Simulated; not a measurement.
With the unnamed program at the PBE level (PAW), HfO₂ in the monoclinic phase (P2_1/c; Hf on 4e, O on 4e, O on 4e) relaxes to a = 5.162 Å, b = 5.212 Å, c = 5.353 Å, β = 99.7°. Against the elements it lies at -3.44 eV/atom, with no fitted shifts.

The Kohn–Sham gap is 4.04 eV (indirect). Gap from PBE with spin–orbit coupling: 4.04 eV. Electrons at the band edge weigh 1.1, 1.1, 4.5 mₑ (principal values).

Measured, for comparison: gap (eV) 5.70 [temperature not stated; as given in Kamal Choudhary, Qin Zhang, Andrew C.E. Reid et al., Scientific Data (2018), arXiv:1804.01032] against 4.04 (4.04 with spin–orbit coupling). The calculation is for a static lattice.

Symmetry was held in the PBE relaxation. No spin polarisation was allowed. The references are the lowest solids computed at this level, not always the standard phases (solids in place of the gases). Scalar-relativistic: spin–orbit coupling is off unless named, which matters more the heavier the elements.

Potentials: the earlier of the program's two PAW sets.
